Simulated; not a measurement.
System: zinc-blende CuCl. Method: r²SCANh (plane waves, PAW).

Settings: plane-wave cutoff 520 eV, 8×8×8 k mesh, Fermi–Dirac smearing 0.01 eV, no spin polarisation, scalar-relativistic PAW data made under PBE.

Properties against volume:

```csv
V (Å³/atom),P (GPa),direct gap at Γ (eV)
18.583,2.68,1.988
18.932,1.48,1.951
19.348,0.20,1.909
19.903,-1.27,1.859
20.388,-2.35,1.819
```

A straight line through the gaps at Γ against ln V gives a volume deformation potential dE_g(Γ)/d ln V of -1.8 eV: the gap at Γ widens under compression.

Measured, for comparison: band gap 3.39 eV (2 K, zero-point motion not removed; as tabulated in arXiv:1206.3780).

The program is a first-principles code.
